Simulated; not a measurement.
hcp Mg, treated with PBEsol (PAW).

A perfect cell of 2 atoms has -3824.1019 eV. A cell of 36 sites with one atom taken out, atoms relaxed at the host's volume, has -66920.8790 eV. Energies are extrapolated to zero smearing.

Defect cell: Settings: plane-wave cutoff 500 eV, 5×5×5 k mesh, Fermi–Dirac smearing 0.1 eV, cell of 36 sites, scalar-relativistic PAW data made under PBE.

Perfect cell: Numerical settings: plane-wave cutoff 500 eV, 15×15×10 k mesh (along the axes of the cell as run), Fermi–Dirac smearing 0.1 eV, scalar-relativistic PAW data made under PBE.

### Question
Work out the vacancy formation energy, and the share of vacant sites at 700 K if the formation entropy is left out.

### Answer
E_f = E(35) − 35 × E_bulk per atom = -66920.8790 − 35 × (-3824.1019/2) = 0.90 eV. With k_B T = 0.06032 eV, exp(−0.90/0.06032) = 3e-07. Before relaxation the value is 0.90 eV.

Measured, for comparison: vacancy formation energy 0.73 ± 0.2 eV (midpoint of the printed range, monovacancy, our sources range from 0.73 to 0.79; as tabulated in Houze et al. (2007), arXiv:0708.0075).

The cell is finite, so the vacancy feels its images.

Note: energies are extrapolated to zero smearing, and mesh and cell size move such values by some hundredths of an eV or more.
